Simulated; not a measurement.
# HF/3-21G run of CHCl2F (dichlorofluoromethane)

We compute energy and forces of CHCl2F (dichlorofluoromethane). 

Program for the calculation: unnamed code.

4 further runs of the same task are left out: 1 for a known fault of the program, 1 that didn't finish, 2 set aside as unsound or not needed.

## 1. The structure to begin with

CHCl2F: 5 atoms, total charge 0, spin state singlet. As SMILES, `FC(Cl)Cl`. The coordinates come from a PBE0-D4/def2-TZVP relaxation.

Bond lengths: F1–C2 1.340 Å, C2–Cl3 1.759 Å, C2–Cl4 1.759 Å, C2–H5 1.088 Å. Angles: F1–C2–Cl3 109.4°, F1–C2–Cl4 109.4°, Cl3–C2–Cl4 111.6°, F1–C2–H5 109.7°, Cl3–C2–H5 108.4°, Cl4–C2–H5 108.4°.

## 2. Energy and forces at HF/3-21G

molecule.yaml

```yaml
crystal:
  periodic: [false, false, false]
  atoms:
    - {symbol: F, position_ang: [-0.590600, 0.132500, 1.230400]}
    - {symbol: C, position_ang: [0.006400, 0.099400, 0.030700]}
    - {symbol: Cl, position_ang: [1.459900, -0.886800, 0.126900]}
    - {symbol: Cl, position_ang: [-1.120400, -0.525200, -1.167100]}
    - {symbol: H, position_ang: [0.294600, 1.106400, -0.262500]}
basis:
  gaussian: {orbitals: 3-21G.json}
magnetization: {spin_polarized: false, initial_magnetization: 0}
hamiltonian: {xc: hf}
accuracy: high
output: {forces: true, orbitals: {seedname: orbitals}}
```

The basis set 3-21G is read from a file made from the Basis Set Exchange's data (not shown).

On the command line:

```
$ dft run molecule.yaml --threads 1 --pin off --max-ram 2610MiB --events-out events.jsonl --progress --plain --runs-dir runs
```

Q: Predict the results. Wanted: total energy; dipole moment; HOMO energy; LUMO energy; HOMO–LUMO gap; largest force on an atom.

Computed results:

At HF/3-21G:

| quantity | value |
| --- | --- |
| total energy | -1051.68498 Eh |
| dipole moment | 1.86 D |
| HOMO energy | -12.78 eV |
| LUMO energy | 3.77 eV |
| HOMO–LUMO gap | 16.55 eV |
| largest force on an atom | 2.678 eV/Å |

**Reading.** Mulliken charges run from -0.35 on F1 to +0.32 on H5. The largest force is 2.68 eV/Å: the shape isn't a stationary point for this species at this level. The measured dipole moment is 1.29 D (NIST CCCBDB); the computed value is 0.57 D (44 %) too high.

**Sources of the measured values.**

NIST CCCBDB quotes, for the gas: dipole moment 1.29 D.

Cost: the run behind this (5 atoms in its input) took 0.82 s on one thread of Arm Neoverse V1. The host was shared with other jobs. The program was a development build.
